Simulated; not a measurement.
# Al₂H₃ (doublet): correlated methods under varied settings at a displaced geometry (v1)

Aim: run Al₂H₃ (doublet) at one geometry under a spread of methods and options, and see what each costs and gives.

The runs use an electronic-structure code, Gaussian basis; the settings change from run to run.

24 further runs of the same task are left out: 2 for a known fault of the program, 8 that didn't finish, 14 set aside as unsound or not needed.

### 1 The system

The geometry is a PBE0/def2-TZVP stationary point (not a proven minimum) with its atoms shifted at random (size 0.040 Å).

5 atoms, charge 0, spin multiplicity 2.

Atoms are counted from 1 here; the program's logs count them from 0.

Bond lengths: Al1–Al2 2.467 Å, Al1–H3 1.602 Å, Al1–H4 1.594 Å, Al2–H5 1.657 Å. Angles: Al2–Al1–H3 115.7°, Al2–Al1–H4 116.3°, H3–Al1–H4 128.0°, Al1–Al2–H5 176.6°.

### 2 HF/cc-pVDZ

Input file in.yaml:

```yaml
crystal:
  periodic: [false, false, false]
  atoms:
    - {symbol: Al, position_ang: [0.002279, 0.007288, 1.216008]}
    - {symbol: Al, position_ang: [0.001446, -0.008854, -1.250669]}
    - {symbol: H, position_ang: [0.049410, 1.454633, 1.901202]}
    - {symbol: H, position_ang: [-0.053367, -1.416534, 1.931004]}
    - {symbol: H, position_ang: [-0.095751, 0.003821, -2.904366]}
basis:
  gaussian: {orbitals: cc-pVDZ}
magnetization: {spin_polarized: true, initial_magnetization: 1}
hamiltonian: {xc: hf}
accuracy: high
output: {orbitals: {seedname: orbitals}}
```

Launch:

```
> dft run in.yaml --threads 1 --pin off --events-out ev --progress --plain --max-ram 2393MiB
```

The log of the run:

```text
Functional definition: HF
  name "HF"
  cite "Fock, Z. Phys. 61, 126 (1930) doi:10.1007/BF01340294"
  parent pbe
  exchange = exact_x
  correlation = 0
1077 factors; integrals over basis functions are off by at most 3.8e-9 eV
mean field evaluation 1: about -13210.5799 eV, gradient 7.4e0 eV
mean field evaluation 2: about -13210.5828 eV, gradient 7.4e0 eV
mean field evaluation 4: about -13211.5308 eV, gradient 7.7e-1 eV
mean field evaluation 8: about -13211.5722 eV, gradient 1.9e-2 eV
mean field evaluation 16: about -13211.1316 eV, gradient 2.4e0 eV
mean field evaluation 32: about -13211.3516 eV, gradient 6.9e-1 eV
mean field -13211.57220731 eV, -485.5163234934 hartree, gradient 2.6e-8 eV, S^2 0.764395; 2 other end points of the search recorded, 0 dependent functions left out
reference -13211.57220731 eV, -485.5163234934 hartree; 15, 14 occupied and 36, 37 virtual orbitals, 1077 factors
Total energy: -13211.57220731 eV, -485.5163234934 hartree
```

It took 0.96 s on 1 thread of Arm Neoverse V2, shared host.

From the report: ⟨S²⟩ of the determinant 0.764 (pure doublet: 0.75).

### 3 CCSD(T) on UHF/cc-pVDZ

Changes to in.yaml since step 2:

```diff
@@ -11,4 +11,4 @@
 magnetization: {spin_polarized: true, initial_magnetization: 1}
-hamiltonian: {xc: hf}
+correlation: {method: ccsd_t, electrons: all}
 accuracy: high
-output: {orbitals: {seedname: orbitals}}
+output: {forces: true}
```

The command is unchanged.

The log of the run, cut to the lines that bear on the results:

```text
Functional definition: HF
  name "HF"
  cite "Fock, Z. Phys. 61, 126 (1930) doi:10.1007/BF01340294"
  parent pbe
[...]
1077 factors; integrals over basis functions are off by at most 3.8e-9 eV
[...]
mean field -13211.57220731 eV, -485.5163234934 hartree, gradient 2.6e-8 eV, S^2 0.764395; 7 other end points of the search recorded, 0 dependent functions left out
determinant -13211.57220731 eV, -485.5163234934 hartree, with singles and doubles -13216.04532199 eV, -485.6807074260 hartree
determinant -13210.88268392 eV, -485.4909839763 hartree, with singles and doubles -13215.30263130 eV, -485.6534140465 hartree
determinant -13208.70574947 eV, -485.4109831107 hartree, with singles and doubles -13213.35686266 eV, -485.5819083678 hartree
determinant -13208.49563515 eV, -485.4032615519 hartree, with singles and doubles -13213.29077293 eV, -485.5794796149 hartree
reference -13211.57220731 eV, -485.5163234934 hartree; 15, 14 occupied and 36, 37 virtual orbitals, 1077 factors
second order -3.47236010 eV of doubles, -0.00000000 eV of singles
cycle   1  -4.47289142 eV  change    2.2e-4 eV  update   1.0e-3
[...]
cycle  22  -4.47297230 eV  change   6.8e-10 eV  update   3.2e-9
perturbative correction -0.11553633 eV, -0.0042458819 hartree
[...]
Total energy: -13216.16071594 eV, -485.6849480753 hartree
Atom 0 at     0.002279     0.007288     1.216008 Å, force    -0.063144     0.084020     0.088950 eV/Å
Atom 1 at     0.001446    -0.008854    -1.250669 Å, force    -0.028467     0.014094    -0.849207 eV/Å
Atom 2 at     0.049410     1.454633     1.901202 Å, force     0.019397    -0.193995     0.011201 eV/Å
Atom 3 at    -0.053367    -1.416534     1.931004 Å, force     0.029764     0.107655     0.048950 eV/Å
Atom 4 at    -0.095751     0.003821    -2.904366 Å, force     0.042450    -0.011774     0.700106 eV/Å
Dipole moment:     0.007323    -0.008734    -0.224573 e Å
```

It took 66 s on 1 thread of Arm Neoverse V2, shared host; peak memory 0.5 GiB.

From the report: ⟨S²⟩ of the determinant 0.764 (pure doublet: 0.75); correlation -4.5885 eV; T1 0.011; largest double amplitude 0.06.

### 4 CCSDT on UHF/cc-pVDZ

Changes to in.yaml since step 3:

```diff
@@ -11,4 +11,4 @@
 magnetization: {spin_polarized: true, initial_magnetization: 1}
-correlation: {method: ccsd_t, electrons: all}
-accuracy: high
+correlation: {method: ccsdt, electrons: outside_noble_gas}
+scf: {lower_state_search: off}
 output: {forces: true}
```

Same command.

The log of the run, cut to the lines that bear on the results:

```text
Functional definition: HF
  name "HF"
  cite "Fock, Z. Phys. 61, 126 (1930) doi:10.1007/BF01340294"
  parent pbe
[...]
948 factors; integrals over basis functions are off by at most 1.4e-7 eV
[...]
mean field -13211.57220728 eV, -485.5163234924 hartree, gradient 2.9e-6 eV, S^2 0.764395; 0 other end points of the search recorded, 0 dependent functions left out
10 core orbitals not correlated: weight in the atoms' cores, before any rotation towards them, 1.000 or more for the frozen orbitals, at most 0.000 for the correlated occupied ones
reference -13211.57220728 eV, -485.5163234924 hartree; 5, 4 occupied and 36, 37 virtual orbitals, 948 factors
second order -3.18391575 eV of doubles, -0.00000000 eV of singles
cycle   1  -3.88678023 eV  change   -7.0e-1 eV  update   8.1e-2
[...]
cycle  21  -4.33773748 eV  change    2.6e-7 eV  update   2.6e-7
[...]
Total energy: -13215.90994476 eV, -485.6757324045 hartree
Atom 0 at     0.002279     0.007288     1.216008 Å, force    -0.062525     0.083598     0.156348 eV/Å
Atom 1 at     0.001446    -0.008854    -1.250669 Å, force    -0.027103     0.013237    -0.906038 eV/Å
Atom 2 at     0.049410     1.454633     1.901202 Å, force     0.019381    -0.184938     0.014580 eV/Å
Atom 3 at    -0.053367    -1.416534     1.931004 Å, force     0.029140     0.099568     0.052182 eV/Å
Atom 4 at    -0.095751     0.003821    -2.904366 Å, force     0.041107    -0.011465     0.682929 eV/Å
Dipole moment:     0.007185    -0.008654    -0.224806 e Å
Checks for a lower state left out: starts, cluster_reference, orbital_swaps, neighbouring_geometries, increment
```

It took 85 s on 1 thread of Arm Neoverse V2, shared host; peak memory 1.1 GiB.

From the report: ⟨S²⟩ of the determinant 0.764 (pure doublet: 0.75); correlation -4.3377 eV; T1 0.022; largest double amplitude 0.06.

### 5 The runs in one table

Where basis and cores are those of an earlier UCCSDT(Q)/cc-pVDZ run (-13215.9149 eV), and the state is the same kind, the miss against it is given.

```
                 level         correlated  functions  energy (eV)  from UCCSDT(Q) (meV)    time
            HF/cc-pVDZ                            51  -13211.5722                4342.7  0.96 s
CCSD(T) on UHF/cc-pVDZ                all         51  -13216.1607                          66 s
  CCSDT on UHF/cc-pVDZ  outside noble gas         51  -13215.9099                   4.9    85 s
```

### 6 Results

| quantity | value |
| --- | --- |
| runs | 3 |
| quickest | HF/cc-pVDZ, 0.96 s |
| slowest | CCSDT on UHF/cc-pVDZ, 85 s |

**Reading.** Total energies in different bases, with other cores or another treatment of relativity can't be set against each other. CCSDT on UHF/cc-pVDZ took 88 times as long as HF/cc-pVDZ; the jobs differ in more than the method. Hartree-Fock, CASSCF and CASCI lack dynamic correlation by design.
